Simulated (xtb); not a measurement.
xtb input (GFN2-xTB):

```bash
xtb mol.xyz --gfn 2 --ohess tight --chrg -1 --uhf 0
```
mol.xyz:
```
11

O     -0.15789477     1.58486902    -0.33787400
C     -0.12705820     0.24151931     0.26590685
H      0.71644926     2.01557923    -0.02821310
H     -0.13914948     0.28246168     1.35425289
C     -1.50088855    -0.32578872    -0.25277365
C      1.05692579    -0.49942602    -0.23342535
H      1.01868677    -0.57061488    -1.36610740
H     -2.27236274     0.27036778     0.11663220
H      1.95252055    -0.09010686     0.08307867
H     -1.55505610    -1.30939877     0.13596281
H      1.05437845    -1.58453306     0.19143602
```

Output:

```
-----------------------------------------------------------
     |                   =====================                   |
     |                           x T B                           |
     |                   =====================                   |
     |                         S. Grimme                         |
     |          Mulliken Center for Theoretical Chemistry        |
     |                    University of Bonn                     |
      -----------------------------------------------------------

   xtb is free software: you can redistribute it and/or modify it under
   the terms of the GNU Lesser General Public License as published by
   the Free Software Foundation, either version 3 of the License, or
   (at your option) any later version.

   xtb is distributed in the hope that it will be useful,
   but WITHOUT ANY WARRANTY; without even the implied warranty of
   MERCHANTABILITY or FITNESS FOR A PARTICULAR PURPOSE.  See the
   GNU Lesser General Public License for more details.

   Cite this work as:
   * C. Bannwarth, E. Caldeweyher, S. Ehlert, A. Hansen, P. Pracht,
     J. Seibert, S. Spicher, S. Grimme, WIREs Comput. Mol. Sci., 2020, 11,
     e01493. DOI: 10.1002/wcms.1493

   for GFN2-xTB:
   * C. Bannwarth, S. Ehlert and S. Grimme., J. Chem. Theory Comput., 2019,
     15, 1652-1671. DOI: 10.1021/acs.jctc.8b01176
   for GFN1-xTB:
   * S. Grimme, C. Bannwarth, P. Shushkov, J. Chem. Theory Comput., 2017,
     13, 1989-2009. DOI: 10.1021/acs.jctc.7b00118
   for GFN0-xTB:
   * P. Pracht, E. Caldeweyher, S. Ehlert, S. Grimme, ChemRxiv, 2019, preprint.
     DOI: 10.26434/chemrxiv.8326202.v1
   for GFN-FF:
   * S. Spicher and S. Grimme, Angew. Chem. Int. Ed., 2020, 59, 15665-15673.
     DOI: 10.1002/anie.202004239

   for ALPB and GBSA implicit solvation:
   * S. Ehlert, M. Stahn, S. Spicher, S. Grimme, J. Chem. Theory Comput.,
     2021, 17, 4250-4261. DOI: 10.1021/acs.jctc.1c00471

   for ddCOSMO and CPCM-X implicit solvation:
   * M. Stahn, S. Ehlert, S. Grimme, J. Phys. Chem. A,
     2023, XX, XXXX-XXXX. DOI: 10.1021/acs.jpca.3c04382

   for DFT-D4:
   * E. Caldeweyher, C. Bannwarth and S. Grimme, J. Chem. Phys., 2017,
     147, 034112. DOI: 10.1063/1.4993215
   * E. Caldeweyher, S. Ehlert, A. Hansen, H. Neugebauer, S. Spicher,
     C. Bannwarth and S. Grimme, J. Chem. Phys., 2019, 150, 154122.
     DOI: 10.1063/1.5090222
   * E. Caldeweyher, J.-M. Mewes, S. Ehlert and S. Grimme, Phys. Chem. Chem. Phys.
     2020, 22, 8499-8512. DOI: 10.1039/D0CP00502A

   for sTDA-xTB:
   * S. Grimme and C. Bannwarth, J. Chem. Phys., 2016, 145, 054103.
     DOI: 10.1063/1.4959605

   in the mass-spec context:
   * V. Asgeirsson, C. Bauer and S. Grimme, Chem. Sci., 2017, 8, 4879.
[...]
     1   8 O        3   1 H                                       0.9652961 (min)
     2   6 C        6   6 C                                       1.5367695 (max)
     6   6 C        7   1 H                                       1.0883245
     6   6 C        9   1 H                                       1.0993916
     6   6 C       11   1 H                                       1.0886470

 * 3 distinct bonds (by element types)

   Z      Z             #   av. dist./Å        max./Å        min./Å
   1 H    6 C           3     1.0921210     1.0993916     1.0883245
   6 C    6 C           1     1.5367695     1.5367695     1.5367695
   1 H    8 O           1     0.9652961     0.9652961     0.9652961

           -------------------------------------------------
          |               Frequency Printout                |
           -------------------------------------------------
 projected vibrational frequencies (cm⁻¹)
eigval :       -0.00    -0.00     0.00     0.00     0.00     0.00
eigval :      173.21   235.34   283.46   361.48   391.19   492.13
eigval :      791.05   825.13   961.90   983.04  1023.62  1106.66
eigval :     1197.28  1225.67  1314.60  1325.32  1378.50  1501.10
eigval :     1510.25  1548.04  2034.86  2534.11  2611.43  2866.03
eigval :     3006.00  3016.12  3489.23
 reduced masses (amu)
   1:  9.92   2: 13.15   3: 11.01   4: 12.07   5: 10.02   6:  9.49   7:  1.44   8:  2.58
   9:  2.12  10:  8.95  11: 10.13  12:  9.55  13:  8.20  14:  8.79  15:  8.17  16:  3.91
  17:  4.74  18:  6.77  19:  4.43  20:  3.40  21:  3.24  22:  4.64  23:  3.26  24:  1.65
  25:  1.59  26:  2.13  27:  1.57  28:  1.87  29:  1.52  30:  1.71  31:  1.81  32:  1.56
  33:  1.87
 IR intensities (km·mol⁻¹)
   1: 12.66   2: 14.28   3: 20.26   4: 19.34   5: 29.02   6:  1.74   7: 12.71   8:  8.93
   9: 88.12  10: 21.33  11: 11.05  12: 15.81  13:137.65  14:130.79  15: 60.42  16: 20.64
  17: 42.36  18: 78.64  19: 11.24  20: 29.82  21: 59.86  22:176.69  23:  2.24  24:  2.98
  25:  7.65  26: 50.56  27:796.76  28:640.36  29:456.72  30:181.59  31: 90.59  32: 57.08
  33: 36.00
 Raman intensities (Ä⁴*amu⁻¹)
   1:  0.00   2:  0.00   3:  0.00   4:  0.00   5:  0.00   6:  0.00   7:  0.00   8:  0.00
   9:  0.00  10:  0.00  11:  0.00  12:  0.00  13:  0.00  14:  0.00  15:  0.00  16:  0.00
  17:  0.00  18:  0.00  19:  0.00  20:  0.00  21:  0.00  22:  0.00  23:  0.00  24:  0.00
  25:  0.00  26:  0.00  27:  0.00  28:  0.00  29:  0.00  30:  0.00  31:  0.00  32:  0.00
  33:  0.00
 output can be read by thermo (or use thermo option).
 writing <g98.out> molden fake output.
 recommended (thermochemical) frequency scaling factor: 1.0
           -------------------------------------------------
          |             Thermodynamic Functions             |
           -------------------------------------------------

c1  symmetry found (for desy threshold:  0.10E+00) used in thermo

          ...................................................
          :                      SETUP                      :
          :.................................................:
          :  # frequencies                          27      :
          :  # imaginary freq.                       0      :
          :  linear?                             false      :
          :  only rotor calc.                    false      :
          :  symmetry                               c1      :
          :  rotational number                       1      :
          :  scaling factor                  1.0000000      :
          :  rotor cutoff                   50.0000000 cm⁻¹ :
          :  imag. cutoff                  -20.0000000 cm⁻¹ :
Note: The following floating-point exceptions are signalling: IEEE_UNDERFLOW_FLAG IEEE_DENORMAL
normal termination of xtb
          :.................................................:

    mode    ω/cm⁻¹     T·S(HO)/kcal·mol⁻¹    T·S(FR)/kcal·mol⁻¹   T·S(vib)
   ------------------------------------------------------------------------
       1    173.21    -0.71566 ( 99.31%)    -0.68808 (  0.69%)    -0.71547
       2    235.34    -0.54796 ( 99.80%)    -0.59738 (  0.20%)    -0.54806
       3    283.46    -0.45102 ( 99.90%)    -0.54232 (  0.10%)    -0.45111
   ------------------------------------------------------------------------

   temp. (K)  partition function   enthalpy   heat capacity  entropy
                                   cal/mol     cal/K/mol   cal/K/mol   J/K/mol
 298.15  VIB   5.97                 1767.627     13.396      9.481
         ROT  0.451E+05              888.752      2.981     24.278
         INT  0.270E+06             2656.379     16.377     33.760
         TR   0.439E+27             1481.254      4.968     38.132
         TOT                        4137.6333    21.3447    71.8920   300.7962

       T/K    H(0)-H(T)+PV         H(T)/Eh          T*S/Eh         G(T)/Eh
   ------------------------------------------------------------------------
    298.15    0.659374E-02    0.935896E-01    0.341582E-01    0.594314E-01
   ------------------------------------------------------------------------

         :::::::::::::::::::::::::::::::::::::::::::::::::::::
         ::                  THERMODYNAMIC                  ::
         :::::::::::::::::::::::::::::::::::::::::::::::::::::
         :: total free energy         -14.067051222239 Eh   ::
         ::.................................................::
         :: total energy              -14.126482596559 Eh   ::
         :: zero point energy           0.086995857674 Eh   ::
         :: G(RRHO) w/o ZPVE           -0.027564483355 Eh   ::
         :: G(RRHO) contrib.            0.059431374320 Eh   ::
         :::::::::::::::::::::::::::::::::::::::::::::::::::::

optimized geometry written to: xtbopt.xyz

           -------------------------------------------------
          | TOTAL ENERGY              -14.126482596559 Eh   |
          | TOTAL ENTHALPY            -14.032893000441 Eh   |
          | TOTAL FREE ENERGY         -14.067051222239 Eh   |
          | GRADIENT NORM               0.000388361830 Eh/α |
          | HOMO-LUMO GAP               7.083802629937 eV   |
           -------------------------------------------------

------------------------------------------------------------------------
------------------------------------------------------------------------
 total:
 SCF:
 ANC optimizer:
 analytical hessian:
```
